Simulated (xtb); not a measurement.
xtb input (GFN2-xTB):

```bash
xtb mol.xyz --gfn 2 --sp --chrg 1 --uhf 1
```
mol.xyz:
```
4

C     -0.00000000    -0.00000000    -0.62165074
C      0.00000000     0.00000000     0.62165074
H      0.00000000     0.00000000     1.70119702
H     -0.00000000    -0.00000000    -1.70119702
```

Output:

```
-----------------------------------------------------------
     |                   =====================                   |
     |                           x T B                           |
     |                   =====================                   |
     |                         S. Grimme                         |
     |          Mulliken Center for Theoretical Chemistry        |
     |                    University of Bonn                     |
      -----------------------------------------------------------

   xtb is free software: you can redistribute it and/or modify it under
   the terms of the GNU Lesser General Public License as published by
   the Free Software Foundation, either version 3 of the License, or
   (at your option) any later version.

   xtb is distributed in the hope that it will be useful,
   but WITHOUT ANY WARRANTY; without even the implied warranty of
   MERCHANTABILITY or FITNESS FOR A PARTICULAR PURPOSE.  See the
   GNU Lesser General Public License for more details.

   Cite this work as:
   * C. Bannwarth, E. Caldeweyher, S. Ehlert, A. Hansen, P. Pracht,
     J. Seibert, S. Spicher, S. Grimme, WIREs Comput. Mol. Sci., 2020, 11,
     e01493. DOI: 10.1002/wcms.1493

   for GFN2-xTB:
   * C. Bannwarth, S. Ehlert and S. Grimme., J. Chem. Theory Comput., 2019,
     15, 1652-1671. DOI: 10.1021/acs.jctc.8b01176
   for GFN1-xTB:
   * S. Grimme, C. Bannwarth, P. Shushkov, J. Chem. Theory Comput., 2017,
     13, 1989-2009. DOI: 10.1021/acs.jctc.7b00118
   for GFN0-xTB:
   * P. Pracht, E. Caldeweyher, S. Ehlert, S. Grimme, ChemRxiv, 2019, preprint.
     DOI: 10.26434/chemrxiv.8326202.v1
   for GFN-FF:
   * S. Spicher and S. Grimme, Angew. Chem. Int. Ed., 2020, 59, 15665-15673.
     DOI: 10.1002/anie.202004239

   for ALPB and GBSA implicit solvation:
   * S. Ehlert, M. Stahn, S. Spicher, S. Grimme, J. Chem. Theory Comput.,
     2021, 17, 4250-4261. DOI: 10.1021/acs.jctc.1c00471

   for ddCOSMO and CPCM-X implicit solvation:
   * M. Stahn, S. Ehlert, S. Grimme, J. Phys. Chem. A,
     2023, XX, XXXX-XXXX. DOI: 10.1021/acs.jpca.3c04382

   for DFT-D4:
   * E. Caldeweyher, C. Bannwarth and S. Grimme, J. Chem. Phys., 2017,
     147, 034112. DOI: 10.1063/1.4993215
   * E. Caldeweyher, S. Ehlert, A. Hansen, H. Neugebauer, S. Spicher,
     C. Bannwarth and S. Grimme, J. Chem. Phys., 2019, 150, 154122.
     DOI: 10.1063/1.5090222
   * E. Caldeweyher, J.-M. Mewes, S. Ehlert and S. Grimme, Phys. Chem. Chem. Phys.
     2020, 22, 8499-8512. DOI: 10.1039/D0CP00502A

   for sTDA-xTB:
   * S. Grimme and C. Bannwarth, J. Chem. Phys., 2016, 145, 054103.
     DOI: 10.1063/1.4959605

   in the mass-spec context:
   * V. Asgeirsson, C. Bauer and S. Grimme, Chem. Sci., 2017, 8, 4879.
     DOI: 10.1039/c7sc00601b
   * J. Koopman and S. Grimme, ACS Omega 2019, 4, 12, 15120-15133.
     DOI: 10.1021/acsomega.9b02011

   for metadynamics refer to:
   * S. Grimme, J. Chem. Theory Comput., 2019, 155, 2847-2862
     DOI: 10.1021/acs.jctc.9b00143

   for SPH calculations refer to:
   * S. Spicher and S. Grimme, J. Chem. Theory Comput., 2021, 17, 1701-1714
     DOI: 10.1021/acs.jctc.0c01306

   for ONIOM refer to:
   * C. Plett, A. Katbashev, S. Ehlert, S. Grimme, M. Bursch,
     Phys. Chem. Chem. Phys., 2023, 25, 17860-17868. DOI: 10.1039/D3CP02178E

   for DIPRO refer to:
   * J. Kohn, N. Gildemeister, S. Grimme, D. Fazzi, A. Hansen,
     J. Chem. Phys., 2023, just accepted.

   for PTB refer to:
   * S. Grimme, M. Mueller, A. Hansen, J. Chem. Phys., 2023, 158, 124111.
     DOI: 10.1063/5.0137838

   with help from (in alphabetical order)
   P. Atkinson, C. Bannwarth, F. Bohle, G. Brandenburg, E. Caldeweyher
   M. Checinski, S. Dohm, S. Ehlert, S. Ehrlich, I. Gerasimov, C. Hölzer
   A. Katbashev, J. Kohn, J. Koopman, C. Lavigne, S. Lehtola, F. März, M. Müller,
   F. Musil, H. Neugebauer, J. Pisarek, C. Plett, P. Pracht, F. Pultar,
   J. Seibert, P. Shushkov, S. Spicher, M. Stahn, M. Steiner, T. Strunk,
   J. Stückrath, T. Rose, and J. Unsleber

   ID    Z sym.   atoms
    1    6 C      1, 2
    2    1 H      3, 4

           -------------------------------------------------
          |                Calculation Setup                |
           -------------------------------------------------

           -------------------------------------------------
          |                 G F N 2 - x T B                 |
           -------------------------------------------------

        Reference                      10.1021/acs.jctc.8b01176
      * Hamiltonian:
        H0-scaling (s, p, d)           1.850000    2.230000    2.230000
        zeta-weighting                 0.500000
      * Dispersion:
        s8                             2.700000
        a1                             0.520000
        a2                             5.000000
        s9                             5.000000
      * Repulsion:
        kExp                           1.500000    1.000000
        rExp                           1.000000
      * Coulomb:
        alpha                          2.000000
        third order                    shell-resolved
        anisotropic                    true
        a3                             3.000000
        a5                             4.000000
        cn-shift                       1.200000
        cn-exp                         4.000000
        max-rad                        5.000000

          ...................................................
          :                      SETUP                      :
          :.................................................:
          :  # basis functions                  10          :
          :  # atomic orbitals                  10          :
          :  # shells                            6          :
          :  # electrons                         9          :
          :  max. iterations                   250          :
          :  Hamiltonian                  GFN2-xTB          :
          :  restarted?                      false          :
          :  GBSA solvation                  false          :
          :  PC potential                    false          :
          :  electronic temp.          300.0000000     K    :
          :  accuracy                    1.0000000          :
          :  -> integral cutoff          0.2500000E+02      :
          :  -> integral neglect         0.1000000E-07      :
          :  -> SCF convergence          0.1000000E-05 Eh   :
          :  -> wf. convergence          0.1000000E-03 e    :
          :  Broyden damping             0.4000000          :
          :  net charge                          1          :
          :  unpaired electrons                  1          :
          ...................................................

 iter      E             dE          RMSdq      gap      omega  full diag
   1     -4.7070761 -0.470708E+01  0.126E+01    6.88       0.0  T
   2     -4.7097775 -0.270140E-02  0.753E+00    6.82       1.0  T
   3     -4.7101237 -0.346214E-03  0.406E-01    6.72       1.0  T
   4     -4.7103285 -0.204742E-03  0.906E-02    6.73       1.0  T
   5     -4.7103383 -0.979489E-05  0.504E-02    6.73       1.0  T
   6     -4.7103392 -0.977879E-06  0.138E-03    6.73      36.3  T
   7     -4.7103392 -0.127552E-08  0.145E-04    6.73     345.6  T
   8     -4.7103392  0.556888E-12  0.391E-05    6.73    1278.3  T

   *** convergence criteria satisfied after 8 iterations ***

         #    Occupation            Energy/Eh            Energy/eV
      -------------------------------------------------------------
         1        2.0000           -0.9879028             -26.8822
         2        2.0000           -0.8858866             -24.1062
         3        2.0000           -0.8266860             -22.4953
         4        1.5000           -0.8165172             -22.2186
         5        1.5000           -0.8165172             -22.2186 (HOMO)
         6                         -0.5692546             -15.4902 (LUMO)
         7                         -0.5692546             -15.4902
         8                         -0.2851094              -7.7582
         9                         -0.0460173              -1.2522
        10                          0.7968559              21.6836
      -------------------------------------------------------------
                  HL-Gap            0.2472626 Eh            6.7284 eV
             Fermi-level           -0.7547015 Eh          -20.5365 eV

 SCC (total)                   0 d,  0 h,  0 min,  0.003 sec
 SCC setup                      ...        0 min,  0.000 sec (  3.940%)
 Dispersion                     ...        0 min,  0.000 sec (  1.308%)
 classical contributions        ...        0 min,  0.000 sec (  0.602%)
 integral evaluation            ...        0 min,  0.000 sec ( 10.324%)
 iterations                     ...        0 min,  0.002 sec ( 59.954%)
 molecular gradient             ...        0 min,  0.000 sec ( 16.350%)
 printout                       ...        0 min,  0.000 sec (  7.033%)

         :::::::::::::::::::::::::::::::::::::::::::::::::::::
         ::                     SUMMARY                     ::
         :::::::::::::::::::::::::::::::::::::::::::::::::::::
         :: total energy              -4.588952444101 Eh    ::
         :: gradient norm              0.003284638692 Eh/a0 ::
         :: HOMO-LUMO gap              6.728357105338 eV    ::
         ::.................................................::
         :: SCC energy                -4.710339260327 Eh    ::
         :: -> isotropic ES            0.161759078892 Eh    ::
         :: -> anisotropic ES         -0.029523405295 Eh    ::
         :: -> anisotropic XC          0.017441015900 Eh    ::
         :: -> dispersion             -0.000503227709 Eh    ::
         :: repulsion energy           0.121386816226 Eh    ::
         :: add. restraining           0.000000000000 Eh    ::
         :: total charge               1.000000000000 e     ::
         :::::::::::::::::::::::::::::::::::::::::::::::::::::

           -------------------------------------------------
          |                Property Printout                |
           -------------------------------------------------

    * Orbital Energies and Occupations

         #    Occupation            Energy/Eh            Energy/eV
      -------------------------------------------------------------
         1        2.0000           -0.9879028             -26.8822
         2        2.0000           -0.8858866             -24.1062
         3        2.0000           -0.8266860             -22.4953
         4        1.5000           -0.8165172             -22.2186
         5        1.5000           -0.8165172             -22.2186 (HOMO)
         6                         -0.5692546             -15.4902 (LUMO)
         7                         -0.5692546             -15.4902
         8                         -0.2851094              -7.7582
         9                         -0.0460173              -1.2522
        10                          0.7968559              21.6836
      -------------------------------------------------------------
                  HL-Gap            0.2472626 Eh            6.7284 eV
             Fermi-level           -0.7547015 Eh          -20.5365 eV

     #   Z          covCN         q      C6AA      α(0)
     1   6 C        1.906     0.190    26.591     8.328
     2   6 C        1.906     0.190    26.591     8.328
     3   1 H        0.926     0.310     0.679     1.289
     4   1 H        0.926     0.310     0.679     1.289

 Mol. C6AA /au·bohr⁶  :        143.058363
 Mol. C8AA /au·bohr⁸  :       3744.401888
 Mol. α(0) /au        :         19.233559

Wiberg/Mayer (AO) data.
largest (>0.10) Wiberg bond orders for each atom

 ---------------------------------------------------------------------------
     #   Z sym  total        # sym  WBO       # sym  WBO       # sym  WBO
Note: The following floating-point exceptions are signalling: IEEE_DENORMAL
normal termination of xtb
 ---------------------------------------------------------------------------
     1   6 C    3.139 --     2 C    2.252     4 H    0.880
     2   6 C    3.139 --     1 C    2.252     3 H    0.880
     3   1 H    0.904 --     2 C    0.880
     4   1 H    0.904 --     1 C    0.880
 ---------------------------------------------------------------------------

Topologies differ in total number of bonds
Writing topology from bond orders to xtbtopo.mol

molecular dipole:
                 x           y           z       tot (Debye)
 q only:        0.000       0.000      -0.000
   full:       -0.000      -0.000      -0.000       0.000
molecular quadrupole (traceless):
                xx          xy          yy          xz          yz          zz
 q only:       -3.467       0.000      -3.467       0.000       0.000       6.935
  q+dip:       -5.064       0.000      -5.064       0.000      -0.000      10.129
   full:       -3.603      -0.000      -3.603       0.000      -0.000       7.206

           -------------------------------------------------
          | TOTAL ENERGY               -4.588952444101 Eh   |
          | GRADIENT NORM               0.003284638692 Eh/α |
          | HOMO-LUMO GAP               6.728357105338 eV   |
           -------------------------------------------------

------------------------------------------------------------------------
------------------------------------------------------------------------
 total:
 SCF:
```
